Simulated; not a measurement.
# CsPbCl3: computed property card

CsPbCl₃ (cubic perovskite, Pm-3m), a = b = c = 5.6714 Å, α = β = γ = 90.00°.

Space group Pm-3m (No. 221), cubic perovskite; conventional cell a = 5.6714 Å, b = 5.6714 Å, c = 5.6714 Å, α = 90.00°, β = 90.00°, γ = 90.00°.

Method: the unnamed program at the r²SCAN level (PAW). The cell and atoms are relaxed at this level. Other levels are named where they apply.

**Cell and energy**

| Item | Value |
|---|---|
| Volume per atom | 36.48 Å³ |
| Density | 4.06 g/cm³ |
| Formation energy from the elements (no fitted shifts) | -1702 meV/atom |

**Electronic structure**

| Property | Value |
|---|---|
| Band gap | 2.45 eV (direct) |
| Valence-band maximum | at R |
| Conduction-band minimum | at R |
| Electron effective mass with spin–orbit coupling | 0.19 mₑ (isotropic) |
| Hole effective mass | 0.21 mₑ (isotropic) |
| Hole effective mass with spin–orbit coupling | 0.18 mₑ (isotropic) |
| HSE06 gap on the r²SCAN cell | 2.75 eV |
| Gap with spin–orbit coupling | 1.17 eV |

**Mechanics**

| Property | Value |
|---|---|
| Bulk modulus (Birch–Murnaghan fit) | 24.8 GPa |
| Pressure derivative B′ | 4.7 |

**Charges**

| Quantity | Value |
|---|---|
| Bader charges | Cs +0.91, Pb +1.32, Cl -0.74 e |

Measured values beside these (the calculation is for a static lattice, so differences also hold thermal and zero-point effects unless the basis says static lattice):

| quantity | measured | r²SCAN | basis and source |
|---|---|---|---|
| a (Å) | 5.605 | 5.671 | high temperature; as given in Roberto L. Moreira, Anderson Dias, Journal of Physics and Chemistry of Solids (2007), arXiv:cond-mat/0703451 |

This is a known high-temperature phase of the composition, computed here at zero pressure and temperature. The cell was relaxed with r²SCAN under the symmetry of its start; whether a distortion lowers the energy is not shown. The references are the lowest solids computed at this level, not always the standard phases (solids in place of the gases). Scalar-relativistic: spin–orbit coupling is off unless named, which matters more the heavier the elements.

Potentials: the later of the program's two PAW sets.
